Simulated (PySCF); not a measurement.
**Cl2⁺ at other levels of theory**

What do other methods print for Cl2⁺?

Program: PySCF 2.14.0. Level of theory: each script names its method and basis. These are calculated values, not measurements.

1 further run of the same task is left out (it didn't finish).

### 1 Where the work starts

Cl2⁺: 2 atoms, charge 1, spin multiplicity 2.

Bond lengths: Cl1–Cl2 1.836 Å.

### 2 Base script

Contents of input.py:

```python
from pyscf import gto, dft

mol = gto.M(
    atom='Cl 0 0 0; Cl 0 0 1.836',
    basis='sto-3g',
    charge=1,
    spin=1,
    verbose=4,
)
mf = dft.ROKS(mol, xc='pw6b95')
mf.kernel()
mf.analyze()
print('orbital energies (hartree):', mf.mo_energy[..., max(0, mol.nelec[1]-3):mol.nelec[0]+3].round(4))
```

Run with:

```sh
$ OMP_NUM_THREADS=1 python input.py
```

The log of this run is left out.

In short: E(SCF) = -910.587941 Eh, 4 cycles.

The bond length is a typed value, not an optimised one. The dipole of an ion depends on the origin.

### 3 CCSD(T) (ROHF)

Variant 1 changes step after the SCF: analyze → ccsd(t); SCF type: ROKS → ROHF; functional: pw6b95 → none (Hartree–Fock); frozen orbitals: none → 10.

Contents of input.py:

```python
from pyscf import gto, scf, cc

mol = gto.M(
    atom='Cl 0 0 0; Cl 0 0 1.836',
    basis='sto-3g',
    charge=1,
    spin=1,
    verbose=4,
)
mf = scf.ROHF(mol)
mf.kernel()
mycc = cc.CCSD(mf, frozen=10)
mycc.kernel()
mycc.ccsd_t()
mf.dip_moment()
print('orbital energies (hartree):', mf.mo_energy[..., max(0, mol.nelec[1]-3):mol.nelec[0]+3].round(4))
```

Run with:

```sh
$ OMP_NUM_THREADS=1 python input.py
```

Standard output, cut to the lines that bear on the results:

```text
PySCF version 2.14.0

[INPUT] verbose = 4
[INPUT] num. atoms = 2
[INPUT] num. electrons = 33
[INPUT] charge = 1
[INPUT] spin (= nelec alpha-beta = 2S) = 1
[INPUT] symmetry False subgroup None
[INPUT] Mole.unit = angstrom
[INPUT] Symbol           X                Y                Z      unit          X                Y                Z       unit  Magmom
[INPUT]  1 Cl     0.000000000000   0.000000000000   0.000000000000 AA    0.000000000000   0.000000000000   0.000000000000 Bohr   0.0
[INPUT]  2 Cl     0.000000000000   0.000000000000   1.836000000000 AA    0.000000000000   0.000000000000   3.469537164701 Bohr   0.0

nuclear repulsion = 83.29641283
number of shells = 10
number of NR pGTOs = 54
number of NR cGTOs = 18
basis = sto-3g
ecp = {}

******** <class 'pyscf.scf.rohf.ROHF'> ********
method = ROHF
initial guess = minao
damping factor = 0
level_shift factor = 0
DIIS = <class 'pyscf.scf.diis.CDIIS'>
diis_start_cycle = 1
diis_space = 8
diis_damp = 0
SCF conv_tol = 1e-09
SCF conv_tol_grad = None
SCF max_cycles = 50
direct_scf = True
direct_scf_tol = 1e-13
num. doubly occ = 16  num. singly occ = 1
Set gradient conv threshold to 3.16228e-05
init E= -908.823155481604
cycle= 1 E= -908.664163272078  delta_E= 0.159  |g|= 0.166  |ddm|= 1.76
cycle= 2 E= -908.678593752932  delta_E= -0.0144  |g|= 0.0335  |ddm|= 0.28
cycle= 3 E= -908.679228720358  delta_E= -0.000635  |g|= 0.000883  |ddm|= 0.0724
cycle= 4 E= -908.679228964674  delta_E= -2.44e-07  |g|= 8.07e-06  |ddm|= 0.0014
cycle= 5 E= -908.67922896471  delta_E= -3.64e-11  |g|= 1.33e-07  |ddm|= 1.78e-05
Extra cycle  E= -908.67922896471  delta_E= 5.68e-13  |g|= 1.97e-08  |ddm|= 1.62e-07
converged SCF energy = -908.67922896471

WARN: RCCSD method does not support ROHF method. ROHF object is converted to UHF object and UCCSD method is called.

******** <class 'pyscf.cc.uccsd.UCCSD'> ********
CC2 = 0
CCSD nocc = (np.int64(7), np.int64(6)), nmo = (8, 8)
frozen orbitals 10
max_cycle = 50
direct = 0
conv_tol = 1e-07
conv_tol_normt = 1e-06
diis_space = 6
diis_start_cycle = 0
diis_start_energy_diff = 1e+09
Init t2, MP2 energy = -0.0354691028695113
Init E_corr(UCCSD) = -0.0355872664727172
cycle = 1  E_corr(UCCSD) = -0.0435280813965871  dE = -0.00794081492  norm(t1,t2) = 0.0422139
cycle = 2  E_corr(UCCSD) = -0.045473310019001  dE = -0.00194522862  norm(t1,t2) = 0.0136383
cycle = 3  E_corr(UCCSD) = -0.0463489178580119  dE = -0.000875607839  norm(t1,t2) = 0.00554338
cycle = 4  E_corr(UCCSD) = -0.0463564070348463  dE = -7.48917683e-06  norm(t1,t2) = 0.00147115
cycle = 5  E_corr(UCCSD) = -0.0463709089131216  dE = -1.45018783e-05  norm(t1,t2) = 0.00031345
cycle = 6  E_corr(UCCSD) = -0.0463686313360475  dE = 2.27757707e-06  norm(t1,t2) = 5.93462e-05
cycle = 7  E_corr(UCCSD) = -0.046369825562753  dE = -1.19422671e-06  norm(t1,t2) = 1.7668e-05
cycle = 8  E_corr(UCCSD) = -0.046369489556344  dE = 3.36006409e-07  norm(t1,t2) = 3.5378e-06
cycle = 9  E_corr(UCCSD) = -0.0463694746406675  dE = 1.49156765e-08  norm(t1,t2) = 1.03432e-06
cycle = 10  E_corr(UCCSD) = -0.0463694893123704  dE = -1.46717029e-08  norm(t1,t2) = 3.13168e-07
UCCSD converged
E(UCCSD) = -908.725598454022  E_corr = -0.04636948931237036
UCCSD(T) correction = -0.000583035730633815

WARN: System has nonzero charge 1; the dipole moment is origin-dependent.
Location of origin: [0. 0. 0.]

Dipole moment(X, Y, Z, Debye):  0.00000,  0.00000,  4.40934
orbital energies (hartree): [-0.926  -0.8976 -0.7689 -0.605  -0.1878]
```

It took 0.56 s on 1 thread of Intel Xeon 6975P-C, shared host.

This run: E(SCF) = -908.679229 Eh, 5 cycles, E(CCSD) − E(SCF) = -0.04637 Eh, (T) = -0.00058 Eh.

### 4 UKS

Variant 2 changes SCF type: ROKS → UKS.

Contents of input.py:

```python
from pyscf import gto, dft

mol = gto.M(
    atom='Cl 0 0 0; Cl 0 0 1.836',
    basis='sto-3g',
    charge=1,
    spin=1,
    verbose=4,
)
mf = dft.UKS(mol, xc='pw6b95')
mf.kernel()
mf.analyze()
print('orbital energies (hartree):', [e[max(0, n-3):n+3].round(4) for e, n in zip(mf.mo_energy, mol.nelec)])
```

Run with:

```sh
$ OMP_NUM_THREADS=1 python input.py
```

Standard output:

```text
[... 20 set-up lines left out, the same as in an earlier log ...]
******** <class 'pyscf.dft.uks.UKS'> ********
method = UKS
[... 12 set-up lines left out, the same as in an earlier log ...]
number electrons alpha = 17  beta = 16
XC library pyscf.dft.libxc version 7.0.0
    S. Lehtola, C. Steigemann, M. J.T. Oliveira, and M. A.L. Marques.,  SoftwareX 7, 1–5 (2018)
XC functionals = pw6b95
    Y. Zhao and D. G. Truhlar.,  J. Phys. Chem. A 109, 5656 (2005)
radial grids:
    Treutler-Ahlrichs [JCP 102, 346 (1995); DOI:10.1063/1.469408] (M4) radial grids
[... 1 set-up line left out, the same as in an earlier log ...]
becke partition: Becke, JCP 88, 2547 (1988); DOI:10.1063/1.454033
pruning grids: <function nwchem_prune>
grids dens level: 3
symmetrized grids: False
atomic radii adjust function: <function treutler_atomic_radii_adjust>
small_rho_cutoff = 0
[... 1 set-up line left out, the same as in an earlier log ...]
tot grids = 37760
init E= -910.787994394134
[... the frontier-level lines of each cycle are left out ...]

cycle= 1 E= -910.575404502735  delta_E= 0.213  |g|= 0.0998  |ddm|= 1.76
cycle= 2 E= -910.587785674879  delta_E= -0.0124  |g|= 0.0125  |ddm|= 0.385
cycle= 3 E= -910.587968573609  delta_E= -0.000183  |g|= 0.00026  |ddm|= 0.0418
cycle= 4 E= -910.58796868944  delta_E= -1.16e-07  |g|= 4.5e-05  |ddm|= 0.00106
cycle= 5 E= -910.587968693085  delta_E= -3.64e-09  |g|= 2.38e-07  |ddm|= 0.000223
cycle= 6 E= -910.587968693084  delta_E= 1.14e-13  |g|= 1.72e-08  |ddm|= 1.05e-06
Extra cycle  E= -910.587968693084  delta_E=    0  |g|= 1.72e-08  |ddm|= 3.42e-07
converged SCF energy = -910.587968693084  <S^2> = 0.75009916  2S+1 = 2.0000992
**** SCF Summaries ****
Total Energy =                        -910.587968693084463
Nuclear Repulsion Energy =              83.296412830000008
One-electron Energy =                -1408.299323549912970
Two-electron Energy =                  414.414942026828498
Two-electron Coulomb Energy =          470.854177291261863
DFT Exchange-Correlation Energy =      -56.439235264433393
**** MO energy ****
                             alpha | beta                alpha | beta
MO #1   energy= -101.476439606676  | -101.473779749262  occ= 1 | 1
MO #2   energy= -101.47636876224   | -101.473709950247  occ= 1 | 1
MO #3   energy= -9.96218748107341  | -9.9587163833223   occ= 1 | 1
MO #4   energy= -9.95940367387645  | -9.95599590004821  occ= 1 | 1
MO #5   energy= -7.7096057596636   | -7.70779104913379  occ= 1 | 1
MO #6   energy= -7.7075799382907   | -7.70578657506733  occ= 1 | 1
MO #7   energy= -7.7004958529062   | -7.68919962223358  occ= 1 | 1
MO #8   energy= -7.6992695800266   | -7.68798011818219  occ= 1 | 1
MO #9   energy= -7.68686948459086  | -7.6851163836931   occ= 1 | 1
MO #10  energy= -7.68567275243038  | -7.68392961257162  occ= 1 | 1
MO #11  energy= -1.3871117101791   | -1.36752494787397  occ= 1 | 1
MO #12  energy= -1.10565613781209  | -1.07376655428151  occ= 1 | 1
MO #13  energy= -0.837704978918161 | -0.823663211907069 occ= 1 | 1
MO #14  energy= -0.822421163604135 | -0.780119439380776 occ= 1 | 1
MO #15  energy= -0.790189722200613 | -0.761098953605518 occ= 1 | 1
MO #16  energy= -0.682046642658752 | -0.636514618438248 occ= 1 | 1
MO #17  energy= -0.647981628708818 | -0.544890252965328 occ= 1 | 0
MO #18  energy= -0.38801570979612  | -0.373792701021994 occ= 0 | 0

To work with the spin densities directly, `use mulliken_meta_spin()` only printing them here.

 ** Mulliken spin pop alpha/beta on meta-lowdin orthogonal AOs **
 ** Mulliken Spin Density (per AO)  **
spin_pop of  0 Cl 1s        0.00000
spin_pop of  0 Cl 2s       -0.00000
spin_pop of  0 Cl 3s        0.00211
spin_pop of  0 Cl 2px       0.00007
spin_pop of  0 Cl 2py       0.00000
spin_pop of  0 Cl 2pz      -0.00000
spin_pop of  0 Cl 3px       0.49898
spin_pop of  0 Cl 3py       0.00094
spin_pop of  0 Cl 3pz      -0.00211
spin_pop of  1 Cl 1s        0.00000
spin_pop of  1 Cl 2s       -0.00000
spin_pop of  1 Cl 3s        0.00211
spin_pop of  1 Cl 2px       0.00007
spin_pop of  1 Cl 2py       0.00000
spin_pop of  1 Cl 2pz      -0.00000
spin_pop of  1 Cl 3px       0.49898
spin_pop of  1 Cl 3py       0.00094
spin_pop of  1 Cl 3pz      -0.00211
 ** Mulliken Spin Density (per atom)  **
spin density of  0 Cl =      0.50000
spin density of  1 Cl =      0.50000
 ** Mulliken pop alpha/beta on meta-lowdin orthogonal AOs **
 ** Mulliken pop       alpha | beta **
pop of  0 Cl 1s        1.00000 | 1.00000
pop of  0 Cl 2s        0.99994 | 0.99994
pop of  0 Cl 3s        0.97742 | 0.97530
pop of  0 Cl 2px       1.00000 | 0.99993
pop of  0 Cl 2py       1.00000 | 1.00000
pop of  0 Cl 2pz       0.99978 | 0.99978
pop of  0 Cl 3px       1.00000 | 0.50102
pop of  0 Cl 3py       1.00000 | 0.99906
pop of  0 Cl 3pz       0.52287 | 0.52498
pop of  1 Cl 1s        1.00000 | 1.00000
pop of  1 Cl 2s        0.99994 | 0.99994
pop of  1 Cl 3s        0.97742 | 0.97530
pop of  1 Cl 2px       1.00000 | 0.99993
pop of  1 Cl 2py       1.00000 | 1.00000
pop of  1 Cl 2pz       0.99978 | 0.99978
pop of  1 Cl 3px       1.00000 | 0.50102
pop of  1 Cl 3py       1.00000 | 0.99906
pop of  1 Cl 3pz       0.52287 | 0.52498
In total            17.00000 | 16.00000
 ** Mulliken atomic charges   ( Nelec_alpha | Nelec_beta ) **
charge of  0Cl =      0.50000  (     8.50000      8.00000 )
charge of  1Cl =      0.50000  (     8.50000      8.00000 )

WARN: System has nonzero charge 1; the dipole moment is origin-dependent.
Location of origin: [0. 0. 0.]

Dipole moment(X, Y, Z, Debye):  0.00000,  0.00000,  4.40934
orbital energies (hartree): [array([-0.7902, -0.682 , -0.648 , -0.388 ]), array([-0.7801, -0.7611, -0.6365, -0.5449, -0.3738])]
```

Wall time 1.3 s (1 thread of Intel Xeon 6975P-C, shared host).

Result: E(SCF) = -910.587969 Eh (-0.0008 eV from the base), 6 cycles, ⟨S²⟩ = 0.750.

### 5 0.5*hf+0.5*b88,lyp

Variant 3 changes functional: pw6b95 → 0.5*hf+0.5*b88,lyp.

Changes to input.py since step 2:

```diff
@@ -9,3 +9,3 @@
 )
-mf = dft.ROKS(mol, xc='pw6b95')
+mf = dft.ROKS(mol, xc='0.5*hf+0.5*b88,lyp')
 mf.kernel()
```

Run with:

```sh
$ OMP_NUM_THREADS=1 python input.py
```

Standard output:

```text
[... 20 set-up lines left out, the same as in an earlier log ...]
******** <class 'pyscf.dft.roks.ROKS'> ********
method = ROKS
[... 15 set-up lines left out, the same as in an earlier log ...]
XC functionals = 0.5*hf+0.5*b88,lyp
    A. D. Becke.,  Phys. Rev. A 38, 3098 (1988)
    C. Lee, W. Yang, and R. G. Parr.,  Phys. Rev. B 37, 785 (1988)
    B. Miehlich, A. Savin, H. Stoll, and H. Preuss.,  Chem. Phys. Lett. 157, 200 (1989)
[... 11 set-up lines left out, the same as in an earlier log ...]
init E= -910.107260914632
  HOMO = -0.355018340777144  LUMO = -0.0631557394411885  gap/eV = 7.94199
cycle= 1 E= -909.906197073674  delta_E= 0.201  |g|= 0.15  |ddm|= 1.76
  HOMO = -0.623903279623685  LUMO = -0.332320834040677  gap/eV = 7.93436
cycle= 2 E= -909.919776283424  delta_E= -0.0136  |g|= 0.00499  |ddm|= 0.343
  HOMO = -0.615812416464717  LUMO = -0.322652571796109  gap/eV = 7.97729
cycle= 3 E= -909.919781837983  delta_E= -5.55e-06  |g|= 0.000126  |ddm|= 0.00669
  HOMO = -0.6157762861913  LUMO = -0.322634923718499  gap/eV = 7.97678
cycle= 4 E= -909.919781838953  delta_E= -9.7e-10  |g|= 4.38e-07  |ddm|= 4.36e-05
  HOMO = -0.615776381504822  LUMO = -0.322634435275193  gap/eV = 7.97680
Extra cycle  E= -909.919781838953  delta_E= 6.82e-13  |g|= 3.91e-08  |ddm|= 1.06e-06
converged SCF energy = -909.919781838953
**** SCF Summaries ****
Total Energy =                        -909.919781838952758
Nuclear Repulsion Energy =              83.296412830000008
One-electron Energy =                -1408.262972026800753
Two-electron Energy =                  415.046777357847986
Two-electron Coulomb Energy =          470.817907542061562
DFT Exchange-Correlation Energy =      -55.771130184213568
HOMO-LUMO gap [eV] =                     7.976798657508496
**** MO energy ****
                Roothaan           | alpha              | beta
MO #1   energy= -102.318897437659  | -102.320490561049  | -102.317304314269  occ= 2
MO #2   energy= -102.318828211738  | -102.320420465292  | -102.317235958184  occ= 2
MO #3   energy= -10.2769180849152  | -10.2789283261965  | -10.2749078436338  occ= 2
MO #4   energy= -10.2743110489138  | -10.2762736316278  | -10.2723484661998  occ= 2
MO #5   energy= -7.93107289855622  | -7.93194972972829  | -7.93019606738413  occ= 2
MO #6   energy= -7.92913232433493  | -7.93000027691305  | -7.92826437175683  occ= 2
MO #7   energy= -7.91949879578586  | -7.92695127932733  | -7.91204631235973  occ= 2
MO #8   energy= -7.9183025382542   | -7.92575545312579  | -7.9108496233826   occ= 2
MO #9   energy= -7.91253935509728  | -7.9134189562709   | -7.91165975392367  occ= 2
MO #10  energy= -7.91137661528913  | -7.91225127297601  | -7.91050195760226  occ= 2
MO #11  energy= -1.46020337887802  | -1.4728694272674   | -1.44753733048865  occ= 2
MO #12  energy= -1.15813185104205  | -1.18077969509798  | -1.13548400698612  occ= 2
MO #13  energy= -0.86535579835763  | -0.874091949561594 | -0.856619647153676 occ= 2
MO #14  energy= -0.837824453727731 | -0.843356599359108 | -0.832292308096373 occ= 2
MO #15  energy= -0.829745480879249 | -0.876526094497666 | -0.782964867260832 occ= 2
MO #16  energy= -0.687883954015519 | -0.694386056609132 | -0.681381851421873 occ= 2
MO #17  energy= -0.615776381504822 | -0.729578191104018 | -0.501974571790347 occ= 1
MO #18  energy= -0.322634435275193 | -0.330650413009127 | -0.31461845754126  occ= 0
 ** Mulliken pop on meta-lowdin orthogonal AOs  **
 ** Mulliken pop  **
pop of  0 Cl 1s           2.00000
pop of  0 Cl 2s           1.99989
pop of  0 Cl 3s           1.94908
pop of  0 Cl 2px          1.99994
pop of  0 Cl 2py          2.00000
pop of  0 Cl 2pz          1.99958
pop of  0 Cl 3px          1.52030
pop of  0 Cl 3py          1.97977
pop of  0 Cl 3pz          1.05146
pop of  1 Cl 1s           2.00000
pop of  1 Cl 2s           1.99989
pop of  1 Cl 3s           1.94908
pop of  1 Cl 2px          1.99994
pop of  1 Cl 2py          2.00000
pop of  1 Cl 2pz          1.99958
pop of  1 Cl 3px          1.52030
pop of  1 Cl 3py          1.97977
pop of  1 Cl 3pz          1.05146
 ** Mulliken atomic charges  **
charge of    0Cl =      0.50000
charge of    1Cl =      0.50000

WARN: System has nonzero charge 1; the dipole moment is origin-dependent.
Location of origin: [0. 0. 0.]

Dipole moment(X, Y, Z, Debye):  0.00000,  0.00000,  4.40934
orbital energies (hartree): [-0.8378 -0.8297 -0.6879 -0.6158 -0.3226]
```

Wall time 0.85 s (1 thread of Intel Xeon 6975P-C, shared host).

Outcome: E(SCF) = -909.919782 Eh, 4 cycles.

### 6 Side by side

| run | E(SCF) (hartree) | from base (eV) | cycles | gap, α spin (eV) | after the SCF |
| --- | --- | --- | --- | --- | --- |
| base | -910.587941 | 0 | 4 | n/a | n/a |
| CCSD(T) (ROHF) | -908.679229 | not comparable | 5 | n/a | CCSD(T) correlation -1.278 eV, core frozen |
| UKS | -910.587969 | -0.0008 | 6 | 7.07 | n/a |
| 0.5*hf+0.5*b88,lyp | -909.919782 | not comparable | 4 | n/a | n/a |

Wall time on 1 thread of Intel Xeon 6975P-C, shared host, start-up included: base 1 s; CCSD(T) (ROHF) 0.56 s; UKS 1.3 s; 0.5*hf+0.5*b88,lyp 0.85 s.

A lower total energy from another functional means nothing by itself.
